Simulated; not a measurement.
# Al2B (quartet): PBE, BLYP, r2SCAN, B97M-V, PBE0, B3LYP over vertical spin and charge gaps, def2-QZVPP

How well do these functionals follow the top wave-function level for Al2B (quartet) over vertical spin and charge gaps?

Method: def2-QZVPP, all electrons in the functionals; program: unnamed code, Gaussian basis.

The runs, in order: PBE, BLYP, r2SCAN, B97M-V, PBE0, B3LYP, at charge 0, quartet; charge 0, doublet; charge 0, sextet; charge 1, triplet; charge 1, quintet.

3 further runs of the same task are left out: 1 that didn't finish, 2 set aside as unsound or not needed. Runs told in other sessions of the task aren't counted.

## 1. What is computed

The geometry is a PBE0/def2-TZVP stationary point (not a proven minimum).

3 atoms, charge 0, spin multiplicity 4.

Atoms are counted from 1 here; the program's logs count them from 0.

Bond lengths: Al1–Al2 2.726 Å, Al2–B3 2.006 Å. Angles: Al1–Al2–B3 180.0°.

Geometry (Å):

```
Al    0.0000    0.0000    2.4864
Al    0.0000    0.0000   -0.2400
B     0.0000    0.0000   -2.2464
```

No dispersion term is added; B97M-V holds VV10 nonlocal correlation. B3LYP takes the VWN-RPA correlation.

The geometry shown and the zero of energy belong to the point charge 0, quartet. The yardstick, UCCSD(T), and other wave-function levels (R restricted, U unrestricted, valence and pair active spaces) come from earlier runs.

## 2. PBE, charge 0, quartet

Input file in.yaml:

```yaml
crystal:
  periodic: [false, false, false]
  atoms:
    - {symbol: Al, position_ang: [0.000000, 0.000000, 2.486400]}
    - {symbol: Al, position_ang: [0.000000, 0.000000, -0.240000]}
    - {symbol: B, position_ang: [0.000000, 0.000000, -2.246400]}
basis:
  gaussian: {orbitals: "def2-QZVPP.json"}
magnetization: {spin_polarized: true, initial_magnetization: 3}
hamiltonian: {xc: {name: PBE}}
output: {orbitals: {seedname: orbitals}}
```

On the command line:

```bash
$ dft run in.yaml --threads 1 --pin off --events-out ev --progress --plain --max-ram 2393MiB
```

The log of the run (excerpt; [...] marks lines left out):

```text
Functional definition: PBE
  name "PBE"
  cite "Perdew, Burke & Ernzerhof, Phys. Rev. Lett. 77, 3865 (1996) doi:10.1103/PhysRevLett.77.3865"
  parent pbe
[...]
885 factors; their error is unknown
[...]
mean field -13856.92818831 eV, -509.2327183570 hartree, gradient 1.6e-5 eV, S^2 3.752339; 9 other end points of the search recorded, 0 dependent functions left out
reference -13856.92823394 eV, -509.2327200341 hartree; 17, 14 occupied and 180, 183 virtual orbitals, 885 factors
Total energy: -13856.92823394 eV, -509.2327200341 hartree
```

Wall time 48 s (1 thread of Arm Neoverse V1, shared host); peak memory 0.54 GiB.

From the report: ⟨S²⟩ of the determinant 3.752 (pure quartet: 3.75).

## 3. PBE, charge 0, doublet

Changes to in.yaml since step 2:

```diff
@@ -8,3 +8,3 @@
   gaussian: {orbitals: "def2-QZVPP.json"}
-magnetization: {spin_polarized: true, initial_magnetization: 3}
+magnetization: {spin_polarized: true, initial_magnetization: 1}
 hamiltonian: {xc: {name: PBE}}
```

The command is unchanged.

The log of the run (excerpt; [...] marks lines left out):

```text
Functional definition: PBE
  name "PBE"
  cite "Perdew, Burke & Ernzerhof, Phys. Rev. Lett. 77, 3865 (1996) doi:10.1103/PhysRevLett.77.3865"
  parent pbe
[...]
885 factors; their error is unknown
[...]
mean field -13856.64294747 eV, -509.2222359498 hartree, gradient 1.7e-6 eV, S^2 1.784280; 21 other end points of the search recorded, 0 dependent functions left out
reference -13856.64299165 eV, -509.2222375731 hartree; 16, 15 occupied and 181, 182 virtual orbitals, 885 factors
Total energy: -13856.64299165 eV, -509.2222375731 hartree
```

Wall time 2 min (1 thread of Arm Neoverse V1, shared host); peak memory 0.56 GiB.

From the report: ⟨S²⟩ of the determinant 1.784 (pure doublet: 0.75). The determinant of PBE (⟨S²⟩ 1.78) is far from a pure spin state, so its energy mixes those of several spin states; that is harmless only where they are near-degenerate.

From charge 0, quartet: +6.6 kcal/mol.

## 4. PBE, charge 0, sextet

Changes to in.yaml since step 3:

```diff
@@ -8,3 +8,3 @@
   gaussian: {orbitals: "def2-QZVPP.json"}
-magnetization: {spin_polarized: true, initial_magnetization: 1}
+magnetization: {spin_polarized: true, initial_magnetization: 5}
 hamiltonian: {xc: {name: PBE}}
```

The command is unchanged.

The log of the run (excerpt; [...] marks lines left out):

```text
Functional definition: PBE
  name "PBE"
  cite "Perdew, Burke & Ernzerhof, Phys. Rev. Lett. 77, 3865 (1996) doi:10.1103/PhysRevLett.77.3865"
  parent pbe
[...]
885 factors; their error is unknown
[...]
mean field -13855.43217909 eV, -509.1777410323 hartree, gradient 1.4e-5 eV, S^2 8.754795; 6 other end points of the search recorded, 0 dependent functions left out
reference -13855.43222722 eV, -509.1777428010 hartree; 18, 13 occupied and 179, 184 virtual orbitals, 885 factors
Total energy: -13855.43222722 eV, -509.1777428010 hartree
```

It took 28 s on 1 thread of Arm Neoverse V1, shared host; peak memory 0.47 GiB.

From the report: ⟨S²⟩ of the determinant 8.755 (pure sextet: 8.75).

From charge 0, quartet: +34.5 kcal/mol.

## 5. PBE, charge 1, triplet

Changes to in.yaml since step 4:

```diff
@@ -8,3 +8,4 @@
   gaussian: {orbitals: "def2-QZVPP.json"}
-magnetization: {spin_polarized: true, initial_magnetization: 5}
+total_charge: 1
+magnetization: {spin_polarized: true, initial_magnetization: 2}
 hamiltonian: {xc: {name: PBE}}
```

Same command.

The log of the run (excerpt; [...] marks lines left out):

```text
Functional definition: PBE
  name "PBE"
  cite "Perdew, Burke & Ernzerhof, Phys. Rev. Lett. 77, 3865 (1996) doi:10.1103/PhysRevLett.77.3865"
  parent pbe
[...]
885 factors; their error is unknown
[...]
mean field -13849.86688813 eV, -508.9732203618 hartree, gradient 3.8e-6 eV, S^2 2.162712; 16 other end points of the search recorded, 0 dependent functions left out
reference -13849.86694005 eV, -508.9732222700 hartree; 16, 14 occupied and 181, 183 virtual orbitals, 885 factors
Total energy: -13849.86694005 eV, -508.9732222700 hartree
```

Wall time 67 s (1 thread of Arm Neoverse V1, shared host); peak memory 0.53 GiB.

From the report: ⟨S²⟩ of the determinant 2.163 (pure triplet: 2.00).

From charge 0, quartet: +162.8 kcal/mol.

## 6. PBE, charge 1, quintet

Changes to in.yaml since step 5:

```diff
@@ -9,3 +9,3 @@
 total_charge: 1
-magnetization: {spin_polarized: true, initial_magnetization: 2}
+magnetization: {spin_polarized: true, initial_magnetization: 4}
 hamiltonian: {xc: {name: PBE}}
```

The command is unchanged.

The log of the run (excerpt; [...] marks lines left out):

```text
Functional definition: PBE
  name "PBE"
  cite "Perdew, Burke & Ernzerhof, Phys. Rev. Lett. 77, 3865 (1996) doi:10.1103/PhysRevLett.77.3865"
  parent pbe
[...]
885 factors; their error is unknown
[...]
mean field -13849.17326845 eV, -508.9477303088 hartree, gradient 2.1e-5 eV, S^2 6.005040; 5 other end points of the search recorded, 0 dependent functions left out
reference -13849.17332588 eV, -508.9477324193 hartree; 17, 13 occupied and 180, 184 virtual orbitals, 885 factors
Total energy: -13849.17332588 eV, -508.9477324193 hartree
```

It took 30 s on 1 thread of Arm Neoverse V1, shared host; peak memory 0.47 GiB.

From the report: ⟨S²⟩ of the determinant 6.005 (pure quintet: 6.00).

From charge 0, quartet: +178.8 kcal/mol.

## 7. BLYP, charge 0, quartet

Changes to in.yaml since step 6:

```diff
@@ -8,5 +8,3 @@
   gaussian: {orbitals: "def2-QZVPP.json"}
-total_charge: 1
-magnetization: {spin_polarized: true, initial_magnetization: 4}
-hamiltonian: {xc: {name: PBE}}
-output: {orbitals: {seedname: orbitals}}
+magnetization: {spin_polarized: true, initial_magnetization: 3}
+hamiltonian: {xc: {name: BLYP}}
```

Same command.

The log of the run (excerpt; [...] marks lines left out):

```text
Functional definition: BLYP
  name "BLYP"
  cite "Becke, Phys. Rev. A 38, 3098 (1988) doi:10.1103/PhysRevA.38.3098"
  cite "Lee, Yang & Parr, Phys. Rev. B 37, 785 (1988) doi:10.1103/PhysRevB.37.785"
[...]
885 factors; their error is unknown
[...]
mean field -13865.46553784 eV, -509.5464601656 hartree, gradient 2.2e-5 eV, S^2 3.752107; 9 other end points of the search recorded, 0 dependent functions left out
reference -13865.46582143 eV, -509.5464705874 hartree; 17, 14 occupied and 180, 183 virtual orbitals, 885 factors
Total energy: -13865.46582143 eV, -509.5464705874 hartree
```

It took 42 s on 1 thread of Arm Neoverse V1, shared host; peak memory 0.5 GiB.

From the report: ⟨S²⟩ of the determinant 3.752 (pure quartet: 3.75).

## 8. BLYP, charge 0, doublet

Changes to in.yaml since step 7:

```diff
@@ -8,3 +8,3 @@
   gaussian: {orbitals: "def2-QZVPP.json"}
-magnetization: {spin_polarized: true, initial_magnetization: 3}
+magnetization: {spin_polarized: true, initial_magnetization: 1}
 hamiltonian: {xc: {name: BLYP}}
```

Same command.

The log of the run (excerpt; [...] marks lines left out):

```text
Functional definition: BLYP
  name "BLYP"
  cite "Becke, Phys. Rev. A 38, 3098 (1988) doi:10.1103/PhysRevA.38.3098"
  cite "Lee, Yang & Parr, Phys. Rev. B 37, 785 (1988) doi:10.1103/PhysRevB.37.785"
[...]
885 factors; their error is unknown
[...]
mean field -13865.26596720 eV, -509.5391260798 hartree, gradient 1.4e-6 eV, S^2 1.762226; 19 other end points of the search recorded, 0 dependent functions left out
reference -13865.26624808 eV, -509.5391364020 hartree; 16, 15 occupied and 181, 182 virtual orbitals, 885 factors
Total energy: -13865.26624808 eV, -509.5391364020 hartree
```

Run time: 2 min. Hardware: 1 thread of Arm Neoverse V1, shared host; peak memory 0.56 GiB.

From the report: ⟨S²⟩ of the determinant 1.762 (pure doublet: 0.75). The determinant of BLYP (⟨S²⟩ 1.76) is far from a pure spin state, so its energy mixes those of several spin states; that is harmless only where they are near-degenerate.

From charge 0, quartet: +4.6 kcal/mol.

## 9. BLYP, charge 0, sextet

Changes to in.yaml since step 8:

```diff
@@ -8,3 +8,3 @@
   gaussian: {orbitals: "def2-QZVPP.json"}
-magnetization: {spin_polarized: true, initial_magnetization: 1}
+magnetization: {spin_polarized: true, initial_magnetization: 5}
 hamiltonian: {xc: {name: BLYP}}
```

Launched as before.

The log of the run (excerpt; [...] marks lines left out):

```text
Functional definition: BLYP
  name "BLYP"
  cite "Becke, Phys. Rev. A 38, 3098 (1988) doi:10.1103/PhysRevA.38.3098"
  cite "Lee, Yang & Parr, Phys. Rev. B 37, 785 (1988) doi:10.1103/PhysRevB.37.785"
[...]
885 factors; their error is unknown
[...]
mean field -13863.65641282 eV, -509.4799760473 hartree, gradient 1.8e-5 eV, S^2 8.753593; 6 other end points of the search recorded, 0 dependent functions left out
reference -13863.65669357 eV, -509.4799863646 hartree; 18, 13 occupied and 179, 184 virtual orbitals, 885 factors
Total energy: -13863.65669357 eV, -509.4799863646 hartree
```

Run time: 33 s. Hardware: 1 thread of Arm Neoverse V1, shared host; peak memory 0.5 GiB.

From the report: ⟨S²⟩ of the determinant 8.754 (pure sextet: 8.75).

From charge 0, quartet: +41.7 kcal/mol.

## 10. BLYP, charge 1, triplet

Changes to in.yaml since step 9:

```diff
@@ -8,3 +8,4 @@
   gaussian: {orbitals: "def2-QZVPP.json"}
-magnetization: {spin_polarized: true, initial_magnetization: 5}
+total_charge: 1
+magnetization: {spin_polarized: true, initial_magnetization: 2}
 hamiltonian: {xc: {name: BLYP}}
```

Launched as before.

The log of the run (excerpt; [...] marks lines left out):

```text
Functional definition: BLYP
  name "BLYP"
  cite "Becke, Phys. Rev. A 38, 3098 (1988) doi:10.1103/PhysRevA.38.3098"
  cite "Lee, Yang & Parr, Phys. Rev. B 37, 785 (1988) doi:10.1103/PhysRevB.37.785"
[...]
885 factors; their error is unknown
[...]
mean field -13858.69410430 eV, -509.2976145728 hartree, gradient 6.7e-6 eV, S^2 2.031482; 19 other end points of the search recorded, 0 dependent functions left out
reference -13858.69441716 eV, -509.2976260700 hartree; 16, 14 occupied and 181, 183 virtual orbitals, 885 factors
Total energy: -13858.69441716 eV, -509.2976260700 hartree
```

Run time: 1.7 min. Hardware: 1 thread of Arm Neoverse V1, shared host; peak memory 0.53 GiB.

From the report: ⟨S²⟩ of the determinant 2.031 (pure triplet: 2.00).

From charge 0, quartet: +156.2 kcal/mol.

## 11. BLYP, charge 1, quintet

Changes to in.yaml since step 10:

```diff
@@ -9,3 +9,3 @@
 total_charge: 1
-magnetization: {spin_polarized: true, initial_magnetization: 2}
+magnetization: {spin_polarized: true, initial_magnetization: 4}
 hamiltonian: {xc: {name: BLYP}}
```

Same command.

The log of the run (excerpt; [...] marks lines left out):

```text
Functional definition: BLYP
  name "BLYP"
  cite "Becke, Phys. Rev. A 38, 3098 (1988) doi:10.1103/PhysRevA.38.3098"
  cite "Lee, Yang & Parr, Phys. Rev. B 37, 785 (1988) doi:10.1103/PhysRevB.37.785"
[...]
885 factors; their error is unknown
[...]
mean field -13857.72556068 eV, -509.2620212511 hartree, gradient 2.7e-5 eV, S^2 6.003559; 7 other end points of the search recorded, 0 dependent functions left out
reference -13857.72587560 eV, -509.2620328245 hartree; 17, 13 occupied and 180, 184 virtual orbitals, 885 factors
Total energy: -13857.72587560 eV, -509.2620328245 hartree
```

Wall time 36 s (1 thread of Arm Neoverse V1, shared host); peak memory 0.51 GiB.

From the report: ⟨S²⟩ of the determinant 6.004 (pure quintet: 6.00).

From charge 0, quartet: +178.5 kcal/mol.

## 12. r2SCAN, charge 0, quartet

Changes to in.yaml since step 11:

```diff
@@ -8,4 +8,3 @@
   gaussian: {orbitals: "def2-QZVPP.json"}
-total_charge: 1
-magnetization: {spin_polarized: true, initial_magnetization: 4}
-hamiltonian: {xc: {name: BLYP}}
+magnetization: {spin_polarized: true, initial_magnetization: 3}
+hamiltonian: {xc: {name: r2SCAN}}
```

Same command.

The log of the run (excerpt; [...] marks lines left out):

```text
Functional definition: r2SCAN
  name "r2SCAN"
  cite "Furness, Kaplan, Ning, Perdew & Sun, J. Phys. Chem. Lett. 11, 8208 (2020) doi:10.1021/acs.jpclett.0c02405"
  cite "Furness, Kaplan, Ning, Perdew & Sun, J. Phys. Chem. Lett. 11, 9248 (2020) doi:10.1021/acs.jpclett.0c03077"
  parent r2scan
[...]
885 factors; their error is unknown
[...]
mean field -13863.19993323 eV, -509.4632007319 hartree, gradient 9.6e-6 eV, S^2 3.755509; 11 other end points of the search recorded, 0 dependent functions left out
reference -13863.19995891 eV, -509.4632016754 hartree; 17, 14 occupied and 180, 183 virtual orbitals, 885 factors
Total energy: -13863.19995891 eV, -509.4632016754 hartree
```

Run time: 1.8 min. Hardware: 1 thread of Arm Neoverse V1, shared host; peak memory 0.57 GiB.

From the report: ⟨S²⟩ of the determinant 3.756 (pure quartet: 3.75).

## 13. r2SCAN, charge 0, doublet

Changes to in.yaml since step 12:

```diff
@@ -8,3 +8,3 @@
   gaussian: {orbitals: "def2-QZVPP.json"}
-magnetization: {spin_polarized: true, initial_magnetization: 3}
+magnetization: {spin_polarized: true, initial_magnetization: 1}
 hamiltonian: {xc: {name: r2SCAN}}
```

Same command.

The log of the run (excerpt; [...] marks lines left out):

```text
Functional definition: r2SCAN
  name "r2SCAN"
  cite "Furness, Kaplan, Ning, Perdew & Sun, J. Phys. Chem. Lett. 11, 8208 (2020) doi:10.1021/acs.jpclett.0c02405"
  cite "Furness, Kaplan, Ning, Perdew & Sun, J. Phys. Chem. Lett. 11, 9248 (2020) doi:10.1021/acs.jpclett.0c03077"
  parent r2scan
[...]
885 factors; their error is unknown
[...]
mean field -13862.97960134 eV, -509.4551036841 hartree, gradient 6.5e-6 eV, S^2 1.784871; 18 other end points of the search recorded, 0 dependent functions left out
reference -13862.97962768 eV, -509.4551046522 hartree; 16, 15 occupied and 181, 182 virtual orbitals, 885 factors
Total energy: -13862.97962768 eV, -509.4551046522 hartree
```

Run time: 4 min. Hardware: 1 thread of Arm Neoverse V1, shared host; peak memory 0.6 GiB.

From the report: ⟨S²⟩ of the determinant 1.785 (pure doublet: 0.75). The determinant of r2SCAN (⟨S²⟩ 1.78) is far from a pure spin state, so its energy mixes those of several spin states; that is harmless only where they are near-degenerate.

From charge 0, quartet: +5.1 kcal/mol.

## 14. r2SCAN, charge 0, sextet

Changes to in.yaml since step 13:

```diff
@@ -8,3 +8,3 @@
   gaussian: {orbitals: "def2-QZVPP.json"}
-magnetization: {spin_polarized: true, initial_magnetization: 1}
+magnetization: {spin_polarized: true, initial_magnetization: 5}
 hamiltonian: {xc: {name: r2SCAN}}
```

Launched as before.

The log of the run (excerpt; [...] marks lines left out):

```text
Functional definition: r2SCAN
  name "r2SCAN"
  cite "Furness, Kaplan, Ning, Perdew & Sun, J. Phys. Chem. Lett. 11, 8208 (2020) doi:10.1021/acs.jpclett.0c02405"
  cite "Furness, Kaplan, Ning, Perdew & Sun, J. Phys. Chem. Lett. 11, 9248 (2020) doi:10.1021/acs.jpclett.0c03077"
  parent r2scan
[...]
885 factors; their error is unknown
[...]
mean field -13862.03973132 eV, -509.4205640981 hartree, gradient 3.2e-5 eV, S^2 8.763623; 6 other end points of the search recorded, 0 dependent functions left out
reference -13862.03975789 eV, -509.4205650746 hartree; 18, 13 occupied and 179, 184 virtual orbitals, 885 factors
Total energy: -13862.03975789 eV, -509.4205650746 hartree
```

It took 78 s on 1 thread of Arm Neoverse V1, shared host; peak memory 0.55 GiB.

From the report: ⟨S²⟩ of the determinant 8.764 (pure sextet: 8.75).

From charge 0, quartet: +26.8 kcal/mol.

## 15. r2SCAN, charge 1, triplet

Changes to in.yaml since step 14:

```diff
@@ -8,3 +8,4 @@
   gaussian: {orbitals: "def2-QZVPP.json"}
-magnetization: {spin_polarized: true, initial_magnetization: 5}
+total_charge: 1
+magnetization: {spin_polarized: true, initial_magnetization: 2}
 hamiltonian: {xc: {name: r2SCAN}}
```

Launched as before.

The log of the run (excerpt; [...] marks lines left out):

```text
Functional definition: r2SCAN
  name "r2SCAN"
  cite "Furness, Kaplan, Ning, Perdew & Sun, J. Phys. Chem. Lett. 11, 8208 (2020) doi:10.1021/acs.jpclett.0c02405"
  cite "Furness, Kaplan, Ning, Perdew & Sun, J. Phys. Chem. Lett. 11, 9248 (2020) doi:10.1021/acs.jpclett.0c03077"
  parent r2scan
[...]
885 factors; their error is unknown
[...]
mean field -13856.13719720 eV, -509.2036499700 hartree, gradient 3.3e-6 eV, S^2 2.417568; 16 other end points of the search recorded, 0 dependent functions left out
reference -13856.13721957 eV, -509.2036507920 hartree; 16, 14 occupied and 181, 183 virtual orbitals, 885 factors
Total energy: -13856.13721957 eV, -509.2036507920 hartree
```

Wall time 2.7 min (1 thread of Arm Neoverse V1, shared host); peak memory 0.57 GiB.

From the report: ⟨S²⟩ of the determinant 2.418 (pure triplet: 2.00).

From charge 0, quartet: +162.9 kcal/mol.

## 16. r2SCAN, charge 1, quintet

Changes to in.yaml since step 15:

```diff
@@ -9,3 +9,3 @@
 total_charge: 1
-magnetization: {spin_polarized: true, initial_magnetization: 2}
+magnetization: {spin_polarized: true, initial_magnetization: 4}
 hamiltonian: {xc: {name: r2SCAN}}
```

Same command.

The log of the run (excerpt; [...] marks lines left out):

```text
Functional definition: r2SCAN
  name "r2SCAN"
  cite "Furness, Kaplan, Ning, Perdew & Sun, J. Phys. Chem. Lett. 11, 8208 (2020) doi:10.1021/acs.jpclett.0c02405"
  cite "Furness, Kaplan, Ning, Perdew & Sun, J. Phys. Chem. Lett. 11, 9248 (2020) doi:10.1021/acs.jpclett.0c03077"
  parent r2scan
[...]
885 factors; their error is unknown
[...]
mean field -13855.64898367 eV, -509.1857084537 hartree, gradient 1.6e-5 eV, S^2 6.015516; 7 other end points of the search recorded, 0 dependent functions left out
reference -13855.64900805 eV, -509.1857093495 hartree; 17, 13 occupied and 180, 184 virtual orbitals, 885 factors
Total energy: -13855.64900805 eV, -509.1857093495 hartree
```

Run time: 74 s. Hardware: 1 thread of Arm Neoverse V1, shared host; peak memory 0.56 GiB.

From the report: ⟨S²⟩ of the determinant 6.016 (pure quintet: 6.00).

From charge 0, quartet: +174.1 kcal/mol.

## 17. B97M-V, charge 0, quartet

Changes to in.yaml since step 16:

```diff
@@ -8,4 +8,3 @@
   gaussian: {orbitals: "def2-QZVPP.json"}
-total_charge: 1
-magnetization: {spin_polarized: true, initial_magnetization: 4}
-hamiltonian: {xc: {name: r2SCAN}}
+magnetization: {spin_polarized: true, initial_magnetization: 3}
+hamiltonian: {xc: {name: B97M-V}}
```

The command is unchanged.

The log of the run (excerpt; [...] marks lines left out):

```text
Functional definition: B97M-V
  name "B97M-V"
  cite "Mardirossian & Head-Gordon, J. Chem. Phys. 142, 074111 (2015) doi:10.1063/1.4907719"
  cite "Becke, J. Chem. Phys. 107, 8554 (1997) doi:10.1063/1.475007"
  cite "Vydrov & Van Voorhis, J. Chem. Phys. 133, 244103 (2010) doi:10.1063/1.3521275"
  # Of w^i u^j: cxij and so on, Table III.
[...]
  gx(w, u) = cx00 + cx01*u + cx02*u^2 + (cx10 + cx11*u)*w
[...]
  gos(w, u) = cos00 + cos01*u + cos03*u^3 + cos10*w + cos32*w^3*u^2
[...]
      + integral(e_c_pw_mod_opposite_spin*gos(b97_w_opposite, b97_u_opposite)) + vv10(b, c)
885 factors; their error is unknown
[...]
mean field -13862.30762597 eV, -509.4304090447 hartree, gradient 4.6e-5 eV, S^2 3.756195; 8 other end points of the search recorded, 0 dependent functions left out
reference -13862.30769045 eV, -509.4304114143 hartree; 17, 14 occupied and 180, 183 virtual orbitals, 885 factors
Total energy: -13862.30769045 eV, -509.4304114143 hartree
```

It took 2.3 min on 1 thread of Arm Neoverse V1, shared host; peak memory 0.64 GiB.

From the report: ⟨S²⟩ of the determinant 3.756 (pure quartet: 3.75).

## 18. B97M-V, charge 0, doublet

Changes to in.yaml since step 17:

```diff
@@ -8,3 +8,3 @@
   gaussian: {orbitals: "def2-QZVPP.json"}
-magnetization: {spin_polarized: true, initial_magnetization: 3}
+magnetization: {spin_polarized: true, initial_magnetization: 1}
 hamiltonian: {xc: {name: B97M-V}}
```

The command is unchanged.

The log of the run (excerpt; [...] marks lines left out):

```text
Functional definition: B97M-V
  name "B97M-V"
  cite "Mardirossian & Head-Gordon, J. Chem. Phys. 142, 074111 (2015) doi:10.1063/1.4907719"
  cite "Becke, J. Chem. Phys. 107, 8554 (1997) doi:10.1063/1.475007"
  cite "Vydrov & Van Voorhis, J. Chem. Phys. 133, 244103 (2010) doi:10.1063/1.3521275"
  # Of w^i u^j: cxij and so on, Table III.
[...]
  gx(w, u) = cx00 + cx01*u + cx02*u^2 + (cx10 + cx11*u)*w
[...]
  gos(w, u) = cos00 + cos01*u + cos03*u^3 + cos10*w + cos32*w^3*u^2
[...]
      + integral(e_c_pw_mod_opposite_spin*gos(b97_w_opposite, b97_u_opposite)) + vv10(b, c)
885 factors; their error is unknown
[...]
mean field -13861.90047820 eV, -509.4154466401 hartree, gradient 1.2e-6 eV, S^2 1.763108; 15 other end points of the search recorded, 0 dependent functions left out
reference -13861.90053914 eV, -509.4154488796 hartree; 16, 15 occupied and 181, 182 virtual orbitals, 885 factors
Total energy: -13861.90053914 eV, -509.4154488796 hartree
```

Wall time 4.8 min (1 thread of Arm Neoverse V1, shared host); peak memory 0.71 GiB.

From the report: ⟨S²⟩ of the determinant 1.763 (pure doublet: 0.75). The determinant of B97M-V (⟨S²⟩ 1.76) is far from a pure spin state, so its energy mixes those of several spin states; that is harmless only where they are near-degenerate.

From charge 0, quartet: +9.4 kcal/mol.

[end of part 1 of 2]
